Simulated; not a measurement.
# CH (doublet): from Hartree-Fock to the top rungs at distance C1–H2 = 1.123 Å, cc-pVTZ, part 2 of 2

Gaussian basis; cc-pVTZ, core rule «outside noble gas», up to 1 orbitals frozen.

**9. CASSCF and MRCISD+Q, 3 electrons in 3 orbitals**

Contents of in.yaml:

```yaml
crystal:
  periodic: [false, false, false]
  atoms:
    - {symbol: C, position_ang: [0.000000, 0.000000, 0.000000]}
    - {symbol: H, position_ang: [0.000000, 0.000000, 1.122532]}
basis:
  gaussian: {orbitals: cc-pVTZ}
magnetization: {spin_polarized: false, initial_magnetization: 1}
correlation: {method: fic_mrcisd_q, electrons: outside_noble_gas, active_space: {window: {electrons: 3, orbitals: 3}}}
```

Run with:

```
dft run in.yaml --threads 1 --pin off --events-out ev --progress --plain --max-ram 2393MiB
```

The log of the run:

```text
Functional definition: HF
  name "HF"
  cite "Fock, Z. Phys. 61, 126 (1930) doi:10.1007/BF01340294"
  parent pbe
  exchange = exact_x
  correlation = 0
252 factors; integrals over basis functions are off by at most 8.6e-4 eV
mean field evaluation 1: about -1041.1590 eV, gradient 8.1e0 eV
mean field evaluation 2: about -1041.1587 eV, gradient 8.1e0 eV
mean field evaluation 4: about -1041.5628 eV, gradient 7.1e-1 eV
mean field evaluation 8: about -1041.5665 eV, gradient 3.3e-4 eV
mean field evaluation 16: about -1041.5665 eV, gradient 1.4e-6 eV
mean field -1041.56654150 eV, -38.2768644010 hartree, gradient 2.6e-6 eV, S^2 0.750000; 2 other end points of the search recorded, 0 dependent functions left out
reference -1041.56654150 eV, -38.2768644010 hartree; 4, 3 occupied and 40, 41 virtual orbitals, 252 factors
state -1042.18220524 eV, -38.2994896263 hartree
contracted CI cycle   1: correlation 0.00000000 eV, 0.0000000000 hartree, residual 1.61e1 eV
contracted CI cycle   2: correlation -2.78592450 eV, -0.1023808372 hartree, residual 2.88e0 eV
contracted CI cycle   3: correlation -2.89540287 eV, -0.1064040930 hartree, residual 7.96e-1 eV
contracted CI cycle   4: correlation -2.90500443 eV, -0.1067569439 hartree, residual 2.56e-1 eV
contracted CI cycle   5: correlation -2.90595670 eV, -0.1067919390 hartree, residual 9.24e-2 eV
contracted CI cycle   6: correlation -2.90610918 eV, -0.1067975427 hartree, residual 4.21e-2 eV
contracted CI cycle   7: correlation -2.90613788 eV, -0.1067985973 hartree, residual 1.76e-2 eV
contracted CI cycle   8: correlation -2.90614282 eV, -0.1067987789 hartree, residual 6.78e-3 eV
contracted CI cycle   9: correlation -2.90614348 eV, -0.1067988029 hartree, residual 2.16e-3 eV
contracted CI cycle  10: correlation -2.90614355 eV, -0.1067988055 hartree, residual 6.83e-4 eV
state -1042.18220524 eV, -38.2994896263 hartree; corrected -1045.22391006 eV, -38.4112702164 hartree
Total energy: -1045.22391006 eV, -38.4112702164 hartree
```

Wall time 0.51 s (1 thread of Arm Neoverse V1, shared host).

From the report: 2 determinants; active occupations 1.93, 1.00, 0.07.

**10. CASSCF and NEVPT2, 3 electrons in 3 orbitals**

Changes to in.yaml since step 9:

```diff
@@ -8,2 +8,2 @@
 magnetization: {spin_polarized: false, initial_magnetization: 1}
-correlation: {method: fic_mrcisd_q, electrons: outside_noble_gas, active_space: {window: {electrons: 3, orbitals: 3}}}
+correlation: {method: sc_nevpt2, electrons: outside_noble_gas, active_space: {window: {electrons: 3, orbitals: 3}}}
```

The command is unchanged.

The log of the run:

```text
Functional definition: HF
  name "HF"
  cite "Fock, Z. Phys. 61, 126 (1930) doi:10.1007/BF01340294"
  parent pbe
  exchange = exact_x
  correlation = 0
252 factors; integrals over basis functions are off by at most 8.6e-4 eV
mean field evaluation 1: about -1041.1590 eV, gradient 8.1e0 eV
mean field evaluation 2: about -1041.1587 eV, gradient 8.1e0 eV
mean field evaluation 4: about -1041.5628 eV, gradient 7.1e-1 eV
mean field evaluation 8: about -1041.5665 eV, gradient 3.3e-4 eV
mean field evaluation 16: about -1041.5665 eV, gradient 1.4e-6 eV
mean field -1041.56654150 eV, -38.2768644010 hartree, gradient 2.6e-6 eV, S^2 0.750000; 2 other end points of the search recorded, 0 dependent functions left out
reference -1041.56654150 eV, -38.2768644010 hartree; 4, 3 occupied and 40, 41 virtual orbitals, 252 factors
state -1042.18220524 eV, -38.2994896263 hartree
state -1042.18220524 eV, -38.2994896263 hartree; corrected -1044.59541320 eV, -38.3881733831 hartree
Total energy: -1044.59541320 eV, -38.3881733831 hartree
```

It took 0.24 s on 1 thread of Arm Neoverse V1, shared host.

From the report: 2 determinants; active occupations 1.93, 1.00, 0.07.

**11. CASSCF and MRCISD+Q, 5 electrons in 5 orbitals**

Contents of in.yaml:

```yaml
crystal:
  periodic: [false, false, false]
  atoms:
    - {symbol: C, position_ang: [0.000000, 0.000000, 0.000000]}
    - {symbol: H, position_ang: [0.000000, 0.000000, 1.122532]}
basis:
  gaussian: {orbitals: cc-pVTZ}
magnetization: {spin_polarized: false, initial_magnetization: 1}
correlation: {method: fic_mrcisd_q, electrons: outside_noble_gas, active_space: {window: {electrons: 5, orbitals: 5}, shells: [{species: C, l: s, shell: 2}, {species: C, l: p, shell: 2}, {species: H, l: s, shell: 1}]}}
```

Launched as before.

The log of the run:

```text
Functional definition: HF
  name "HF"
  cite "Fock, Z. Phys. 61, 126 (1930) doi:10.1007/BF01340294"
  parent pbe
  exchange = exact_x
  correlation = 0
489 factors; integrals over basis functions are off by at most 2.4e-7 eV
mean field evaluation 1: about -1041.1589 eV, gradient 8.1e0 eV
mean field evaluation 2: about -1041.1587 eV, gradient 8.1e0 eV
mean field evaluation 4: about -1041.5626 eV, gradient 7.1e-1 eV
mean field evaluation 8: about -1041.5665 eV, gradient 3.0e-4 eV
mean field evaluation 16: about -1041.5665 eV, gradient 1.2e-6 eV
mean field -1041.56654247 eV, -38.2768644368 hartree, gradient 2.3e-6 eV, S^2 0.750000; 2 other end points of the search recorded, 0 dependent functions left out
reference -1041.56654247 eV, -38.2768644368 hartree; 4, 3 occupied and 40, 41 virtual orbitals, 489 factors
state -1042.73257474 eV, -38.3197153322 hartree
contracted CI cycle   1: correlation 0.00000000 eV, 0.0000000000 hartree, residual 1.49e1 eV
contracted CI cycle   2: correlation -2.28726609 eV, -0.0840554786 hartree, residual 3.06e0 eV
contracted CI cycle   3: correlation -2.38494034 eV, -0.0876449408 hartree, residual 7.03e-1 eV
contracted CI cycle   4: correlation -2.39046438 eV, -0.0878479455 hartree, residual 1.69e-1 eV
contracted CI cycle   5: correlation -2.39078642 eV, -0.0878597804 hartree, residual 4.26e-2 eV
contracted CI cycle   6: correlation -2.39080644 eV, -0.0878605162 hartree, residual 1.05e-2 eV
contracted CI cycle   7: correlation -2.39080767 eV, -0.0878605612 hartree, residual 2.72e-3 eV
contracted CI cycle   8: correlation -2.39080775 eV, -0.0878605641 hartree, residual 6.81e-4 eV
state -1042.73257474 eV, -38.3197153322 hartree; corrected -1045.21071213 eV, -38.4107852016 hartree
Total energy: -1045.21071213 eV, -38.4107852016 hartree
Checks for a lower state left out: starts, orbital_swaps
```

Run time: 0.69 s. Hardware: 1 thread of Arm Neoverse V1, shared host.

From the report: 24 determinants; active occupations 1.98, 1.93, 1.00, 0.07, 0.02.

**12. CASSCF and MRCISD+Q(relaxed), 5 electrons in 5 orbitals**

Contents of in.yaml:

```yaml
crystal:
  periodic: [false, false, false]
  atoms:
    - {symbol: C, position_ang: [0.000000, 0.000000, 0.000000]}
    - {symbol: H, position_ang: [0.000000, 0.000000, 1.122532]}
basis:
  gaussian: {orbitals: cc-pVTZ}
magnetization: {spin_polarized: false, initial_magnetization: 1}
correlation: {method: fic_mrcisd_q_relaxed, electrons: outside_noble_gas, active_space: {window: {electrons: 5, orbitals: 5}, shells: [{species: C, l: s, shell: 2}, {species: C, l: p, shell: 2}, {species: H, l: s, shell: 1}]}}
```

The command is unchanged.

The log of the run:

```text
Functional definition: HF
  name "HF"
  cite "Fock, Z. Phys. 61, 126 (1930) doi:10.1007/BF01340294"
  parent pbe
  exchange = exact_x
  correlation = 0
489 factors; integrals over basis functions are off by at most 2.4e-7 eV
mean field evaluation 1: about -1041.1589 eV, gradient 8.1e0 eV
mean field evaluation 2: about -1041.1587 eV, gradient 8.1e0 eV
mean field evaluation 4: about -1041.5626 eV, gradient 7.1e-1 eV
mean field evaluation 8: about -1041.5665 eV, gradient 3.0e-4 eV
mean field evaluation 16: about -1041.5665 eV, gradient 1.2e-6 eV
mean field -1041.56654247 eV, -38.2768644368 hartree, gradient 2.3e-6 eV, S^2 0.750000; 2 other end points of the search recorded, 0 dependent functions left out
reference -1041.56654247 eV, -38.2768644368 hartree; 4, 3 occupied and 40, 41 virtual orbitals, 489 factors
state -1042.73257474 eV, -38.3197153322 hartree
contracted CI cycle   1: correlation -0.00000000 eV, -0.0000000000 hartree, residual 1.49e1 eV
contracted CI cycle   2: correlation -2.28726609 eV, -0.0840554786 hartree, residual 3.20e0 eV
contracted CI cycle   3: correlation -2.39706166 eV, -0.0880903913 hartree, residual 1.10e0 eV
contracted CI cycle   4: correlation -2.41104998 eV, -0.0886044527 hartree, residual 3.97e-1 eV
contracted CI cycle   5: correlation -2.41302426 eV, -0.0886770058 hartree, residual 1.56e-1 eV
contracted CI cycle   6: correlation -2.41334635 eV, -0.0886888424 hartree, residual 5.79e-2 eV
contracted CI cycle   7: correlation -2.41339413 eV, -0.0886905983 hartree, residual 2.33e-2 eV
contracted CI cycle   8: correlation -2.41340257 eV, -0.0886909084 hartree, residual 1.11e-2 eV
contracted CI cycle   9: correlation -2.41340452 eV, -0.0886909802 hartree, residual 4.90e-3 eV
contracted CI cycle  10: correlation -2.41340488 eV, -0.0886909935 hartree, residual 2.09e-3 eV
contracted CI cycle  11: correlation -2.41340494 eV, -0.0886909958 hartree, residual 8.44e-4 eV
state -1042.73257474 eV, -38.3197153322 hartree; corrected -1045.23577925 eV, -38.4117064011 hartree
Total energy: -1045.23577925 eV, -38.4117064011 hartree
Checks for a lower state left out: starts, orbital_swaps
```

It took 0.75 s on 1 thread of Arm Neoverse V1, shared host.

From the report: 24 determinants; active occupations 1.98, 1.93, 1.00, 0.07, 0.02.

**13. CASSCF and NEVPT2, 5 electrons in 5 orbitals**

Contents of in.yaml:

```yaml
crystal:
  periodic: [false, false, false]
  atoms:
    - {symbol: C, position_ang: [0.000000, 0.000000, 0.000000]}
    - {symbol: H, position_ang: [0.000000, 0.000000, 1.122532]}
basis:
  gaussian: {orbitals: cc-pVTZ}
magnetization: {spin_polarized: false, initial_magnetization: 1}
correlation: {method: sc_nevpt2, electrons: outside_noble_gas, active_space: {window: {electrons: 5, orbitals: 5}, shells: [{species: C, l: s, shell: 2}, {species: C, l: p, shell: 2}, {species: H, l: s, shell: 1}]}}
```

Launched as before.

The log of the run:

```text
Functional definition: HF
  name "HF"
  cite "Fock, Z. Phys. 61, 126 (1930) doi:10.1007/BF01340294"
  parent pbe
  exchange = exact_x
  correlation = 0
489 factors; integrals over basis functions are off by at most 2.4e-7 eV
mean field evaluation 1: about -1041.1589 eV, gradient 8.1e0 eV
mean field evaluation 2: about -1041.1587 eV, gradient 8.1e0 eV
mean field evaluation 4: about -1041.5626 eV, gradient 7.1e-1 eV
mean field evaluation 8: about -1041.5665 eV, gradient 3.0e-4 eV
mean field evaluation 16: about -1041.5665 eV, gradient 1.2e-6 eV
mean field -1041.56654247 eV, -38.2768644368 hartree, gradient 2.3e-6 eV, S^2 0.750000; 2 other end points of the search recorded, 0 dependent functions left out
reference -1041.56654247 eV, -38.2768644368 hartree; 4, 3 occupied and 40, 41 virtual orbitals, 489 factors
state -1042.73257474 eV, -38.3197153322 hartree
state -1042.73257474 eV, -38.3197153322 hartree; corrected -1044.64966318 eV, -38.3901670329 hartree
Total energy: -1044.64966318 eV, -38.3901670329 hartree
Checks for a lower state left out: starts, orbital_swaps
```

Wall time 0.3 s (1 thread of Arm Neoverse V1, shared host).

From the report: 24 determinants; active occupations 1.98, 1.93, 1.00, 0.07, 0.02.

**14. Full CI**

Contents of in.yaml:

```yaml
crystal:
  periodic: [false, false, false]
  atoms:
    - {symbol: C, position_ang: [0.000000, 0.000000, 0.000000]}
    - {symbol: H, position_ang: [0.000000, 0.000000, 1.122532]}
basis:
  gaussian: {orbitals: cc-pVTZ}
magnetization: {spin_polarized: false, initial_magnetization: 1}
correlation: {method: fci, electrons: outside_noble_gas}
```

Same command.

The log of the run:

```text
Functional definition: HF
  name "HF"
  cite "Fock, Z. Phys. 61, 126 (1930) doi:10.1007/BF01340294"
  parent pbe
  exchange = exact_x
  correlation = 0
489 factors; integrals over basis functions are off by at most 2.4e-7 eV
mean field evaluation 1: about -1041.1589 eV, gradient 8.1e0 eV
mean field evaluation 2: about -1041.1587 eV, gradient 8.1e0 eV
mean field evaluation 4: about -1041.5626 eV, gradient 7.1e-1 eV
mean field evaluation 8: about -1041.5665 eV, gradient 3.0e-4 eV
mean field evaluation 16: about -1041.5665 eV, gradient 1.2e-6 eV
mean field -1041.56654247 eV, -38.2768644368 hartree, gradient 2.3e-6 eV, S^2 0.750000; 2 other end points of the search recorded, 0 dependent functions left out
mean field evaluation 32: about -1041.7524 eV, gradient 6.2e-1 eV
1 core orbitals not correlated: weight in the atoms' cores, before any rotation towards them, 1.000 or more for the frozen orbitals, at most 0.000 for the correlated occupied ones
reference -1041.56654247 eV, -38.2768644368 hartree; 3, 2 occupied and 40, 41 virtual orbitals, 489 factors
state -1045.21870416 eV, -38.4110789033 hartree
Total energy: -1045.21870416 eV, -38.4110789033 hartree
```

Run time: 41 s. Hardware: 1 thread of Arm Neoverse V1, shared host; peak memory 0.42 GiB.

From the report: 2,785,730 determinants, symmetry B1.

**15. Natural occupations**

Natural occupations of the FCI state about the gap (report; correlated orbitals 1 to 10): 1.956, 1.909, 0.988, 0.061, 0.028, 0.012, 0.009, 0.007, 0.007, 0.006. The count of effectively unpaired electrons, Σ n²(2 − n)², is 1.06; a single determinant of this spin has 1.

**16. Misses and costs**

The yardstick is full CI for this spin, exact in this basis with these frozen cores. Rows without a time come out of other runs: HF, MP2 and CCSD of CCSD(T), CCSDT of CCSDT(Q), CASSCF and MRCISD of the multireference runs. The times of RCCSD(T), UCCSD(T) include forces.

Differences are taken before rounding.

| method | energy from the lowest RHF (kJ/mol) | from FCI (kJ/mol) | time |
| --- | --- | --- | --- |
| RHF | 0.0 | +352.4 |  |
| UHF | -20.7 | +331.7 |  |
| RMP2 | -278.4 | +74.0 |  |
| UMP2 | -264.7 | +87.7 |  |
| CISD | -333.2 | +19.1 | 0.69 s |
| RCCSD | -341.6 | +10.8 |  |
| UCCSD | -340.7 | +11.7 |  |
| RCCSD(T) | -350.5 | +1.9 | 1.4 s |
| UCCSD(T) | -349.6 | +2.7 | 2.2 s |
| BCCD(T) | -350.5 | +1.9 | 0.99 s |
| RCCSDT | -352.1 | +0.2 |  |
| UCCSDT | -352.2 | +0.2 |  |
| RCCSDT(Q) | -352.4 | 0.0 | 10 s |
| UCCSDT(Q) | -352.4 | 0.0 | 9 s |
| CASSCF pair | -59.4 | +293.0 |  |
| NEVPT2 pair | -292.2 | +60.1 | 0.24 s |
| MRCISD pair | -339.8 | +12.6 |  |
| MRCISD+Q pair | -352.9 | -0.5 | 0.51 s |
| CASSCF valence | -112.5 | +239.9 |  |
| NEVPT2 valence | -297.5 | +54.9 | 0.3 s |
| MRCISD valence | -343.2 | +9.2 |  |
| MRCISD+Q valence | -351.6 | +0.8 | 0.69 s |
| MRCISD+Q(relaxed) valence | -354.0 | -1.6 | 0.75 s |
| FCI | -352.4 | 0 | 41 s |

Among the levels timed on like hardware and quicker than the yardstick, those that no quicker one beats, quickest first: NEVPT2 pair (0.24 s, +60.1 kJ/mol); NEVPT2 valence (0.3 s, +54.9 kJ/mol); MRCISD+Q pair (0.51 s, -0.5 kJ/mol); UCCSDT(Q) (9 s, 0.0 kJ/mol). Runs this short are mostly start-up, so their order is noise.

**17. What came out**

The summary covers parts 1 to 2.

| quantity | value |
| --- | --- |
| FCI below the RHF energy | -3.6522 eV |
| RMP2 from FCI | +74.0 kJ/mol |
| UMP2 from FCI | +87.7 kJ/mol |
| RCCSD from FCI | +10.8 kJ/mol |
| RCCSD(T) from FCI | +1.9 kJ/mol |
| UCCSD(T) from FCI | +2.7 kJ/mol |
| RCCSDT(Q) from FCI | 0.0 kJ/mol |
| UCCSDT(Q) from FCI | 0.0 kJ/mol |
| NEVPT2 pair from FCI | +60.1 kJ/mol |
| MRCISD+Q pair from FCI | -0.5 kJ/mol |
| NEVPT2 valence from FCI | +54.9 kJ/mol |
| levels within 1 kcal/mol (43 meV) | RCCSD(T), UCCSD(T), BCCD(T), RCCSDT, UCCSDT, RCCSDT(Q), UCCSDT(Q), MRCISD+Q pair, MRCISD+Q valence, MRCISD+Q(relaxed) valence |
| T1 diagnostic | 0.017 |
| effectively unpaired electrons | 1.06 |

RCCSD(T) lands +1.9 kJ/mol from the yardstick (0.5 % of the correlation energy). MRCISD+Q pair, MRCISD+Q(relaxed) valence fall below full CI: the +Q correction isn't variational, and the cores differ from full CI's. One determinant dominates. Of the multireference levels listed MRCISD+Q pair comes nearest in total energy (-0.5 kJ/mol), which doesn't show that its space is the better one. These misses are within one basis, not against nature; the frozen cores of restricted and unrestricted runs differ, which can shift their rows.
